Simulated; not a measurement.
# BS (doublet): the correlation ladder at distance B1–S2 = 4.270 Å, cc-pVDZ

How much of the correlation energy of BS (doublet) does each wave-function method recover here?

The runs use an electronic-structure code, Gaussian basis; cc-pVDZ, core rule «outside noble gas», up to 6 orbitals frozen.

The runs, in order: UHF; CCSD(T) on ROHF; CCSD(T) on UHF; BCCD(T) on ROHF; CISD; CCSDT(Q) on ROHF; CCSDT(Q) on UHF; CISDTQ; CCSDTQ on ROHF; CASSCF and MRCISD+Q, 3 electrons in 3 orbitals; CASSCF and NEVPT2, 3 electrons in 3 orbitals; CASSCF and MRCISD+Q, 9 electrons in 8 orbitals; CASSCF and NEVPT2, 9 electrons in 8 orbitals; Full CI.

1 further run of the same task is left out (for a known fault of the program).

## 1. What is computed

The geometry derives from a PBE0/def2-TZVP stationary point (not a proven minimum). One bond is set to the value named and the two fragments are kept rigid.

2 atoms, charge 0, spin multiplicity 2.

Atoms are counted from 1 here; the program's logs count them from 0.

No contacts short enough for the rule that draws bonds.

In the tables R marks a restricted open-shell determinant and U an unrestricted one; 'valence' is the active space of 9 electrons in 8 orbitals; 'pair' is the active space of 3 electrons in 3 orbitals; energies count from the table's Hartree-Fock row.

## 2. UHF

Input file in.yaml:

```yaml
crystal:
  periodic: [false, false, false]
  atoms:
    - {symbol: B, position_ang: [0.000000, 0.000000, 0.000000]}
    - {symbol: S, position_ang: [0.000000, 0.000000, 4.270000]}
basis:
  gaussian: {orbitals: cc-pVDZ}
magnetization: {spin_polarized: true, initial_magnetization: 1}
hamiltonian: {xc: hf}
output: {orbitals: {seedname: orbitals}}
```

Launch:

```sh
$ dft run in.yaml --threads 1 --pin off --events-out ev --progress --plain --max-ram 3956MiB --backend cpu
```

What it wrote (excerpt; [...] marks lines left out):

```text
Functional definition: HF
  name "HF"
  cite "Fock, Z. Phys. 61, 126 (1930) doi:10.1007/BF01340294"
  parent pbe
[...]
325 factors; integrals over basis functions are off by at most 4.7e-4 eV
[...]
mean field -11483.95502823 eV, -422.0275631833 hartree, gradient 2.3e-6 eV, S^2 1.764558; 10 other end points of the search recorded, 0 dependent functions left out
reference -11483.95502823 eV, -422.0275631833 hartree; 11, 10 occupied and 21, 22 virtual orbitals, 325 factors
Total energy: -11483.95502823 eV, -422.0275631833 hartree
```

Run time: 1.6 s. Hardware: 1 thread of AMD EPYC 7R13, shared host.

From the report: ⟨S²⟩ of the determinant 1.765 (pure doublet: 0.75). The determinant is far from a pure spin state, so its energy mixes those of several spin states (harmless only where they are near-degenerate, as at dissociation).

## 3. CCSD(T) on ROHF

Input file in.yaml:

```yaml
crystal:
  periodic: [false, false, false]
  atoms:
    - {symbol: B, position_ang: [0.000000, 0.000000, 0.000000]}
    - {symbol: S, position_ang: [0.000000, 0.000000, 4.270000]}
basis:
  gaussian: {orbitals: cc-pVDZ}
magnetization: {spin_polarized: false, initial_magnetization: 1}
correlation: {method: ccsd_t, electrons: outside_noble_gas}
output: {forces: true}
```

Launched as before.

What it wrote (excerpt; [...] marks lines left out):

```text
Functional definition: HF
  name "HF"
  cite "Fock, Z. Phys. 61, 126 (1930) doi:10.1007/BF01340294"
  parent pbe
[...]
325 factors; integrals over basis functions are off by at most 4.7e-4 eV
[...]
mean field -11481.63672047 eV, -421.9423669442 hartree, gradient 1.8e-6 eV, S^2 0.750000; 24 other end points of the search recorded, 0 dependent functions left out
[...]
determinant -11481.63672047 eV, -421.9423669442 hartree, with singles and doubles -11486.79428442 eV, -422.1319039235 hartree
determinant -11481.58995371 eV, -421.9406482976 hartree, with singles and doubles -11486.78405231 eV, -422.1315279005 hartree
determinant -11481.57674814 eV, -421.9401630018 hartree, with singles and doubles -11486.77305519 eV, -422.1311237638 hartree
determinant -11481.54513234 eV, -421.9390011427 hartree, with singles and doubles -11486.74728359 eV, -422.1301766748 hartree
[...]
unrestricted determinant -11483.95502823 eV, -422.0275631833 hartree, S^2 1.7646
6 core orbitals not correlated: weight in the atoms' cores, before any rotation towards them, 1.000 or more for the frozen orbitals, at most 0.000 for the correlated occupied ones
reference -11480.78644773 eV, -421.9111199977 hartree; 5, 4 occupied and 21, 22 virtual orbitals, 325 factors
second order -4.97992691 eV of doubles, -0.07777430 eV of singles
cycle   1  -7.53295549 eV  change   -4.0e-6 eV  update   3.0e-6
[...]
cycle  27  -7.53294401 eV  change    4.4e-8 eV  update   1.1e-7
perturbative correction -0.17747361 eV, -0.0065220349 hartree
WARN: the results are in doubt because among natural orbitals the method converges to other amplitudes
[...]
Total energy: -11488.49686535 eV, -422.1944726189 hartree
Atom 0 at     0.000000     0.000000     0.000000 Å, force    -0.000000    -0.000000    -0.005564 eV/Å
Atom 1 at     0.000000     0.000000     4.270000 Å, force     0.000000    -0.000000     0.005564 eV/Å
Dipole moment:     0.000000    -0.000000    -0.031295 e Å
In doubt: among natural orbitals the method converges to other amplitudes
```

Wall time 12 s (1 thread of AMD EPYC 7R13, shared host).

From the report: correlation -7.7104 eV; T1 0.350; largest double amplitude 0.14. Mind the lines of doubt at the end of the log.

## 4. CCSD(T) on UHF

in.yaml: that of step 3 with these lines changed.

```diff
@@ -7,3 +7,3 @@
   gaussian: {orbitals: cc-pVDZ}
-magnetization: {spin_polarized: false, initial_magnetization: 1}
+magnetization: {spin_polarized: true, initial_magnetization: 1}
 correlation: {method: ccsd_t, electrons: outside_noble_gas}
```

Launched as before.

What it wrote (excerpt; [...] marks lines left out):

```text
Functional definition: HF
  name "HF"
  cite "Fock, Z. Phys. 61, 126 (1930) doi:10.1007/BF01340294"
  parent pbe
[...]
325 factors; integrals over basis functions are off by at most 4.7e-4 eV
[...]
mean field -11483.95502823 eV, -422.0275631833 hartree, gradient 5.6e-6 eV, S^2 1.764558; 41 other end points of the search recorded, 0 dependent functions left out
determinant -11483.95502823 eV, -422.0275631833 hartree, with singles and doubles -11488.35162819 eV, -422.1891352517 hartree
determinant -11483.95367067 eV, -422.0275132937 hartree, with singles and doubles -11488.35416366 eV, -422.1892284283 hartree
determinant -11483.93097102 eV, -422.0266790969 hartree, with singles and doubles -11488.32733758 eV, -422.1882425879 hartree
determinant -11483.92373844 eV, -422.0264133046 hartree, with singles and doubles -11488.32020315 eV, -422.1879804025 hartree
[...]
6 core orbitals not correlated: weight in the atoms' cores, before any rotation towards them, 1.000 or more for the frozen orbitals, at most 0.000 for the correlated occupied ones
reference -11483.95367067 eV, -422.0275132937 hartree; 5, 4 occupied and 21, 22 virtual orbitals, 325 factors
second order -3.28573331 eV of doubles, -0.00000000 eV of singles
cycle   1  -4.40016549 eV  change    6.8e-7 eV  update   3.0e-6
[...]
cycle  21  -4.40016595 eV  change    1.2e-9 eV  update   6.0e-9
perturbative correction -0.05444206 eV, -0.0020007088 hartree
WARN: the results are in doubt because among natural orbitals the method converges to other amplitudes
[...]
the multipliers restart with 30 DIIS vectors
Total energy: -11488.40827868 eV, -422.1912171186 hartree
Atom 0 at     0.000000     0.000000     0.000000 Å, force     0.000000     0.000000     0.061355 eV/Å
Atom 1 at     0.000000     0.000000     4.270000 Å, force    -0.000000    -0.000000    -0.061355 eV/Å
Dipole moment:    -0.000000    -0.000000    -0.037306 e Å
In doubt: among natural orbitals the method converges to other amplitudes
```

Run time: 15 s. Hardware: 1 thread of AMD EPYC 7R13, shared host.

From the report: ⟨S²⟩ of the determinant 1.756 (pure doublet: 0.75); correlation -4.4546 eV; T1 0.010; largest double amplitude 0.13. The determinant is far from a pure spin state, so its energy mixes those of several spin states (harmless only where they are near-degenerate, as at dissociation). The program marks this result as in doubt; its last lines say why.

## 5. BCCD(T) on ROHF

Input file in.yaml:

```yaml
crystal:
  periodic: [false, false, false]
  atoms:
    - {symbol: B, position_ang: [0.000000, 0.000000, 0.000000]}
    - {symbol: S, position_ang: [0.000000, 0.000000, 4.270000]}
basis:
  gaussian: {orbitals: cc-pVDZ}
magnetization: {spin_polarized: false, initial_magnetization: 1}
correlation: {method: bccd_t, electrons: outside_noble_gas}
```

Same command.

What it wrote (excerpt; [...] marks lines left out):

```text
Functional definition: HF
  name "HF"
  cite "Fock, Z. Phys. 61, 126 (1930) doi:10.1007/BF01340294"
  parent pbe
[...]
325 factors; integrals over basis functions are off by at most 4.7e-4 eV
[...]
mean field -11481.63672047 eV, -421.9423669442 hartree, gradient 1.8e-6 eV, S^2 0.750000; 24 other end points of the search recorded, 0 dependent functions left out
[...]
determinant -11481.63672047 eV, -421.9423669442 hartree, with singles and doubles -11486.79428442 eV, -422.1319039235 hartree
determinant -11481.58995371 eV, -421.9406482976 hartree, with singles and doubles -11486.78405231 eV, -422.1315279005 hartree
determinant -11481.57674814 eV, -421.9401630018 hartree, with singles and doubles -11486.77305519 eV, -422.1311237638 hartree
determinant -11481.54513234 eV, -421.9390011427 hartree, with singles and doubles -11486.74728359 eV, -422.1301766748 hartree
[...]
determinant -11479.66317317 eV, -421.8698404188 hartree, with singles and doubles -11487.47296981 eV, -422.1568451518 hartree
determinant -11479.66317317 eV, -421.8698404188 hartree, with singles and doubles -11488.31880152 eV, -422.1879288939 hartree
unrestricted determinant -11483.95502823 eV, -422.0275631833 hartree, S^2 1.7646
6 core orbitals not correlated: weight in the atoms' cores, before any rotation towards them, 1.000 or more for the frozen orbitals, at most 0.000 for the correlated occupied ones
reference -11480.78644773 eV, -421.9111199977 hartree; 5, 4 occupied and 21, 22 virtual orbitals, 325 factors
second order -4.97992691 eV of doubles, -0.07777430 eV of singles
cycle   1  -8.19735608 eV  change   -6.6e-1 eV  update   1.6e-1
[...]
cycle  33  -7.56455745 eV  change    8.3e-6 eV  update   2.1e-6
perturbative correction -0.05647587 eV, -0.0020754501 hartree
WARN: these amplitudes may be one of several solutions (largest doubles amplitude 0.13, level shift 4.41 eV)
Total energy: -11488.40748106 eV, -422.1911878066 hartree
```

Run time: 12 s. Hardware: 1 thread of AMD EPYC 7R13, shared host.

From the report: correlation -7.6210 eV; largest double amplitude 0.13. The report flags that the cluster equations may have other roots.

## 6. CISD

in.yaml: that of step 5 with these lines changed.

```diff
@@ -8,2 +8,2 @@
 magnetization: {spin_polarized: false, initial_magnetization: 1}
-correlation: {method: bccd_t, electrons: outside_noble_gas}
+correlation: {active_space: {ras: {orbitals: [4, 1, 21], electrons: 9, max_holes: 2, max_particles: 2}, fixed_orbitals: true}}
```

Launched as before.

What it wrote (excerpt; [...] marks lines left out):

```text
Functional definition: HF
  name "HF"
  cite "Fock, Z. Phys. 61, 126 (1930) doi:10.1007/BF01340294"
  parent pbe
[...]
325 factors; integrals over basis functions are off by at most 4.7e-4 eV
[...]
mean field -11481.63672047 eV, -421.9423669442 hartree, gradient 1.8e-6 eV, S^2 0.750000; 23 other end points of the search recorded, 0 dependent functions left out
reference -11481.63672047 eV, -421.9423669442 hartree; 11, 10 occupied and 21, 22 virtual orbitals, 325 factors
state -11486.29311270 eV, -422.1134862027 hartree
Total energy: -11486.29311270 eV, -422.1134862027 hartree
```

It took 2 s on 1 thread of AMD EPYC 7R13, shared host.

From the report: 4,970 determinants.

## 7. CCSDT(Q) on ROHF

in.yaml: that of step 6 with these lines changed.

```diff
@@ -8,2 +8,2 @@
 magnetization: {spin_polarized: false, initial_magnetization: 1}
-correlation: {active_space: {ras: {orbitals: [4, 1, 21], electrons: 9, max_holes: 2, max_particles: 2}, fixed_orbitals: true}}
+correlation: {method: ccsdt_q, electrons: outside_noble_gas}
```

Same command.

What it wrote:

```text
Functional definition: HF
  name "HF"
  cite "Fock, Z. Phys. 61, 126 (1930) doi:10.1007/BF01340294"
  parent pbe
  exchange = exact_x
  correlation = 0
550 factors; integrals over basis functions are off by at most 1.2e-7 eV
mean field evaluation 1: about -11478.7859 eV, gradient 1.5e1 eV
mean field evaluation 2: about -11478.7869 eV, gradient 1.5e1 eV
mean field evaluation 4: about -11479.8308 eV, gradient 1.8e1 eV
mean field evaluation 8: about -11481.5496 eV, gradient 1.5e0 eV
mean field evaluation 16: about -11481.5768 eV, gradient 1.7e-6 eV
mean field evaluation 32: about -11481.5900 eV, gradient 5.8e-5 eV
mean field evaluation 64: about -11481.6368 eV, gradient 9.7e-6 eV
mean field evaluation 96: about -11480.7864 eV, gradient 2.7e-3 eV
mean field evaluation 128: about -11481.5277 eV, gradient 2.8e-6 eV
mean field evaluation 160: about -11481.5457 eV, gradient 2.3e-1 eV
mean field evaluation 192: about -11481.6306 eV, gradient 1.7e-1 eV
mean field evaluation 224: about -11481.5767 eV, gradient 2.2e-2 eV
mean field evaluation 256: about -11481.6181 eV, gradient 1.7e-1 eV
mean field evaluation 288: about -11481.6365 eV, gradient 3.0e-2 eV
mean field evaluation 320: about -11481.5900 eV, gradient 8.3e-4 eV
mean field evaluation 352: about -11481.5284 eV, gradient 1.7e-1 eV
mean field evaluation 384: about -11480.8942 eV, gradient 6.0e0 eV
mean field evaluation 416: about -11481.5872 eV, gradient 2.2e-2 eV
mean field evaluation 448: about -11481.3897 eV, gradient 1.6e0 eV
mean field evaluation 480: about -11481.5768 eV, gradient 6.4e-2 eV
mean field evaluation 512: about -11479.2946 eV, gradient 1.2e0 eV
mean field evaluation 544: about -11481.1341 eV, gradient 5.8e0 eV
mean field evaluation 576: about -11481.3800 eV, gradient 1.7e0 eV
mean field evaluation 608: about -11481.5768 eV, gradient 4.1e-4 eV
mean field evaluation 640: about -11481.5451 eV, gradient 8.5e-2 eV
mean field evaluation 672: about -11481.5237 eV, gradient 5.8e-1 eV
mean field evaluation 704: about -11479.2761 eV, gradient 3.4e-4 eV
mean field evaluation 736: about -11479.4527 eV, gradient 5.3e0 eV
mean field evaluation 768: about -11480.8423 eV, gradient 6.2e0 eV
mean field evaluation 800: about -11481.5863 eV, gradient 2.3e-1 eV
mean field evaluation 832: about -11481.5358 eV, gradient 1.0e0 eV
mean field evaluation 864: about -11481.5708 eV, gradient 9.2e-1 eV
mean field evaluation 896: about -11479.4244 eV, gradient 1.1e0 eV
mean field evaluation 928: about -11479.4759 eV, gradient 3.8e-1 eV
mean field evaluation 960: about -11479.4831 eV, gradient 1.3e-1 eV
mean field evaluation 992: about -11479.3098 eV, gradient 4.2e-1 eV
mean field evaluation 1024: about -11479.4127 eV, gradient 7.7e-2 eV
mean field evaluation 1056: about -11481.6047 eV, gradient 1.9e0 eV
mean field evaluation 1088: about -11481.3608 eV, gradient 1.8e0 eV
mean field evaluation 1120: about -11481.5452 eV, gradient 4.1e-4 eV
mean field evaluation 1152: about -11481.5768 eV, gradient 4.1e-2 eV
mean field evaluation 1184: about -11479.4480 eV, gradient 7.8e-1 eV
mean field evaluation 1216: about -11479.5692 eV, gradient 3.8e0 eV
mean field evaluation 1248: about -11479.4855 eV, gradient 4.7e-2 eV
mean field evaluation 1280: about -11479.3207 eV, gradient 6.5e-1 eV
mean field evaluation 1312: about -11479.2770 eV, gradient 6.3e-1 eV
mean field evaluation 1344: about -11478.3341 eV, gradient 1.6e1 eV
mean field -11481.63679071 eV, -421.9423695257 hartree, gradient 2.8e-9 eV, S^2 0.750000; 25 other end points of the search recorded, 0 dependent functions left out
[... 26 lines left out ...]
determinant -11481.63679071 eV, -421.9423695257 hartree, with singles and doubles -11486.79438307 eV, -422.1319075489 hartree
determinant -11481.59001035 eV, -421.9406503790 hartree, with singles and doubles -11486.78413249 eV, -422.1315308471 hartree
determinant -11481.57680817 eV, -421.9401652079 hartree, with singles and doubles -11486.77314216 eV, -422.1311269598 hartree
determinant -11481.54516962 eV, -421.9390025128 hartree, with singles and doubles -11486.74735024 eV, -422.1301791244 hartree
determinant -11481.52766390 eV, -421.9383591894 hartree, with singles and doubles -11486.73554635 eV, -422.1297453393 hartree
determinant -11480.78644271 eV, -421.9111198130 hartree, with singles and doubles -11487.06826086 eV, -422.1419723722 hartree
determinant -11480.78644271 eV, -421.9111198130 hartree, with singles and doubles -11487.06826047 eV, -422.1419723577 hartree
determinant -11479.41337369 eV, -421.8606604574 hartree, with singles and doubles -11484.86688738 eV, -422.0610733889 hartree
determinant -11479.27611689 eV, -421.8556163630 hartree, with singles and doubles -11484.48133746 eV, -422.0469046906 hartree
determinant -11481.63679071 eV, -421.9423695257 hartree, with singles and doubles -11486.82932398 eV, -422.1331916037 hartree
determinant -11481.59001035 eV, -421.9406503790 hartree, with singles and doubles -11486.79502819 eV, -422.1319312568 hartree
determinant -11481.57680817 eV, -421.9401652079 hartree, with singles and doubles -11486.78493139 eV, -422.1315602060 hartree
determinant -11481.54516962 eV, -421.9390025128 hartree, with singles and doubles -11486.75936564 eV, -422.1306206820 hartree
determinant -11481.52766390 eV, -421.9383591894 hartree, with singles and doubles -11486.74767064 eV, -422.1301908989 hartree
determinant -11480.78644271 eV, -421.9111198130 hartree, with singles and doubles -11488.31949677 eV, -422.1879544436 hartree
determinant -11480.78644271 eV, -421.9111198130 hartree, with singles and doubles -11488.31950504 eV, -422.1879547477 hartree
determinant -11479.66319790 eV, -421.8698413278 hartree, with singles and doubles -11487.47300223 eV, -422.1568463431 hartree
determinant -11479.66319790 eV, -421.8698413278 hartree, with singles and doubles -11488.31890439 eV, -422.1879326742 hartree
unrestricted determinant -11483.95508351 eV, -422.0275652145 hartree, S^2 1.7646
6 core orbitals not correlated: weight in the atoms' cores, before any rotation towards them, 1.000 or more for the frozen orbitals, at most 0.000 for the correlated occupied ones
[... 1 line left out ...]
second order -4.98000097 eV of doubles, -0.07777316 eV of singles
[... 299 lines left out ...]
the amplitudes didn't converge, or were refused; trying again from first-order amplitudes
[... 299 lines left out ...]
Error: not converged in 300 cycles: update norm 1.184e-3, energy change -1.005e-3 eV, smallest ratio of the change in the update to the step in singles and doubles: 1.8e-3
```

It took 93 s on 1 thread of AMD EPYC 7R13, shared host; peak memory 0.41 GiB.

The run did not converge; it gives no energy for the table.

## 8. CCSDT(Q) on UHF

in.yaml: that of step 7 with these lines changed.

```diff
@@ -7,3 +7,3 @@
   gaussian: {orbitals: cc-pVDZ}
-magnetization: {spin_polarized: false, initial_magnetization: 1}
+magnetization: {spin_polarized: true, initial_magnetization: 1}
 correlation: {method: ccsdt_q, electrons: outside_noble_gas}
```

Launched as before.

What it wrote (excerpt; [...] marks lines left out):

```text
Functional definition: HF
  name "HF"
  cite "Fock, Z. Phys. 61, 126 (1930) doi:10.1007/BF01340294"
  parent pbe
[...]
550 factors; integrals over basis functions are off by at most 1.2e-7 eV
[...]
mean field -11483.95508351 eV, -422.0275652145 hartree, gradient 5.5e-6 eV, S^2 1.764557; 42 other end points of the search recorded, 0 dependent functions left out
determinant -11483.95508351 eV, -422.0275652145 hartree, with singles and doubles -11488.35169707 eV, -422.1891377828 hartree
determinant -11483.95372418 eV, -422.0275152601 hartree, with singles and doubles -11488.35422879 eV, -422.1892308218 hartree
determinant -11483.93100669 eV, -422.0266804078 hartree, with singles and doubles -11488.32738632 eV, -422.1882443792 hartree
determinant -11483.92377778 eV, -422.0264147502 hartree, with singles and doubles -11488.32025572 eV, -422.1879823346 hartree
[...]
determinant -11483.40056697 eV, -422.0071871076 hartree, with singles and doubles -11487.84237020 eV, -422.1704203655 hartree
determinant -11483.40052079 eV, -422.0071854107 hartree, with singles and doubles -11487.84311892 eV, -422.1704478805 hartree
determinant -11483.39813466 eV, -422.0070977221 hartree, with singles and doubles -11487.84079834 eV, -422.1703626007 hartree
6 core orbitals not correlated: weight in the atoms' cores, before any rotation towards them, 1.000 or more for the frozen orbitals, at most 0.000 for the correlated occupied ones
reference -11483.95372418 eV, -422.0275152601 hartree; 5, 4 occupied and 21, 22 virtual orbitals, 550 factors
second order -3.28574285 eV of doubles, -0.00000000 eV of singles
cycle   1  -4.02680995 eV  change   -7.4e-1 eV  update   7.6e-2
[...]
cycle 137  -4.47748518 eV  change    2.0e-8 eV  update   9.4e-7
perturbative correction -0.00648573 eV, -0.0002383462 hartree
Total energy: -11488.43769509 eV, -422.1922981517 hartree
```

It took 42 s on 1 thread of AMD EPYC 7R13, shared host; peak memory 0.31 GiB.

From the report: ⟨S²⟩ of the determinant 1.756 (pure doublet: 0.75); correlation -4.4840 eV; T1 0.013; largest double amplitude 0.13. The determinant is far from a pure spin state, so its energy mixes those of several spin states (harmless only where they are near-degenerate, as at dissociation).

## 9. CISDTQ

Input file in.yaml:

```yaml
crystal:
  periodic: [false, false, false]
  atoms:
    - {symbol: B, position_ang: [0.000000, 0.000000, 0.000000]}
    - {symbol: S, position_ang: [0.000000, 0.000000, 4.270000]}
basis:
  gaussian: {orbitals: cc-pVDZ}
magnetization: {spin_polarized: false, initial_magnetization: 1}
correlation: {active_space: {ras: {orbitals: [4, 1, 21], electrons: 9, max_holes: 4, max_particles: 4}, fixed_orbitals: true}}
```

Launch:

```sh
$ dft run in.yaml --threads 5 --pin off --events-out ev --progress --plain --max-ram 130560MiB --backend cuda --devices 0, --max-vram 75GiB
```

What it wrote (excerpt; [...] marks lines left out):

```text
Functional definition: HF
  name "HF"
  cite "Fock, Z. Phys. 61, 126 (1930) doi:10.1007/BF01340294"
  parent pbe
[...]
325 factors; integrals over basis functions are off by at most 4.7e-4 eV
[...]
mean field -11481.63672047 eV, -421.9423669442 hartree, gradient 6.7e-9 eV, S^2 0.750000; 24 other end points of the search recorded, 0 dependent functions left out
reference -11481.63672047 eV, -421.9423669442 hartree; 11, 10 occupied and 21, 22 virtual orbitals, 325 factors
state -11488.28652364 eV, -422.1867427035 hartree
Total energy: -11488.28652364 eV, -422.1867427035 hartree
```

Run time: 7.5 s. Hardware: 1 × H100 with 5 threads of AMD EPYC 7R13, shared host; peak host memory 0.85 GiB.

From the report: 1,740,513 determinants.

(Part 1 of 2 ends here.)
